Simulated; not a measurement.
## Structure relaxation of YCu2

Method: DFT PBE, scalar-relativistic, plane waves, PAW. Cutoff 420 eV, Γ-centred k mesh, Gaussian smearing, no spin polarisation in the final step.

The start is a database structure of YCu2, space group Cmcm (No. 63).

```yaml
crystal:
  lattice:
    - [2.64585, -4.56033, 0.00000]
    - [2.64585, 4.56033, 0.00000]
    - [0.00000, 0.00000, 8.40739]
  atoms:
    - { symbol: Y, position: [0.66680, 0.33320, 0.94243] }
    - { symbol: Y, position: [0.33320, 0.66680, 0.05757] }
    - { symbol: Y, position: [0.33320, 0.66680, 0.44243] }
    - { symbol: Y, position: [0.66680, 0.33320, 0.55757] }
    - { symbol: Cu, position: [0.00000, 0.00000, 0.00000] }
    - { symbol: Cu, position: [0.00000, 0.00000, 0.50000] }
    - { symbol: Cu, position: [0.66870, 0.83460, 0.75000] }
    - { symbol: Cu, position: [0.16548, 0.83452, 0.75000] }
    - { symbol: Cu, position: [0.16540, 0.33130, 0.75000] }
    - { symbol: Cu, position: [0.33130, 0.16540, 0.25000] }
    - { symbol: Cu, position: [0.83452, 0.16548, 0.25000] }
    - { symbol: Cu, position: [0.83460, 0.66870, 0.25000] }
```

Steps on the 8×8×6 mesh (12 atoms). 4 of 6 steps are shown, and the free energy counts from the last. Trial steps that were taken back and renewals of the plane-wave basis can be among the rows.

```tsv
step	ΔF (meV/atom)	V (Å³/atom)	P (GPa)	largest force component (eV/Å)
1	2.8	16.91	1.34	0.170
2	1.2	17.21	-0.27	0.189
3	0.2	17.14	0.04	0.039
6	0.0	17.14	0.00	0.001
```

A final relaxation ran on a 12×12×6 mesh. The relaxed crystal, P6_3/mmc (No. 194):

```cif
data_structure
_symmetry_space_group_name_H-M 'P6_3/mmc'
_symmetry_Int_Tables_number 194
_cell_length_a 5.2753
_cell_length_b 5.2753
_cell_length_c 8.5391
_cell_angle_alpha 90.000
_cell_angle_beta 90.000
_cell_angle_gamma 120.000
_cell_volume 205.79
loop_
_atom_site_label
_atom_site_type_symbol
_atom_site_symmetry_multiplicity
_atom_site_Wyckoff_symbol
_atom_site_fract_x
_atom_site_fract_y
_atom_site_fract_z
_atom_site_occupancy
Y1 Y 4 f 0.33333 0.66667 0.44494 1
Cu1 Cu 2 a 0.00000 0.00000 0.50000 1
Cu2 Cu 6 h 0.83498 0.16502 0.25000 1
```

```json
{
  "Volume per atom": "17.15 Å³",
  "Density": "6.97 g/cm³",
  "Energy over the elements": "-0.20 eV/atom",
  "Gap on the 12×12×6 mesh": "0 eV (a metal)"
}
```

The zero of energy is the elements' standard structures at the same level; no fitted shifts are applied.

The final run used a 12×12×6 mesh on its 12-atom cell and 0.10 eV smearing. The k mesh leaves about 4 meV/atom of noise in metals.

A structure relaxed within its symmetry needn't be a true minimum.

Cost: 3 runs of about 29 core-minutes in all, on Intel Xeon Platinum 8259CL (Skylake/Cascade Lake) (shared hosts).